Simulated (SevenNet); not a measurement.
## 1T (CdI2-type) ZrS2

Calculation: the machine-learned potential SevenNet-0 (trained on PBE and PBE+U data).

Cell (relaxed at this level):

```
ZrS2
1.0
    3.68758     0.00000     0.00000
   -1.84379     3.19354     0.00000
    0.00000     0.00000     6.70064
Zr S
1 2
Direct
  0.00000   0.00000   0.00000
  0.33333   0.66667   0.21781
  0.66667   0.33333   0.78219
```

For 1T (CdI2-type) ZrS2, the equilibrium lattice constant a is 3.688 Å. The lattice parameter c is 6.701 Å.

Measured, for comparison: lattice constant a 3.662 Å (temperature not stated, not corrected to a static lattice; as tabulated in Björkman (2014), arXiv:1406.2436); lattice parameter c 5.805 Å (temperature not stated, zero-point anharmonic expansion removed (computed with revB86b-DF2); no thermal correction; as tabulated in Björkman (2014), arXiv:1406.2436). Computed (rounded) less measured: lattice constant a +0.7 %, lattice parameter c +15.4 %.

A machine-learned potential is trained on density-functional data: it inherits that level's misses and adds fitting errors of its own.

Note: the model's c/a of 1.82 is far from the 1.59 of the starting cell; this model's volume lies 17 % above that of the starting cell (a measured, published or database cell).
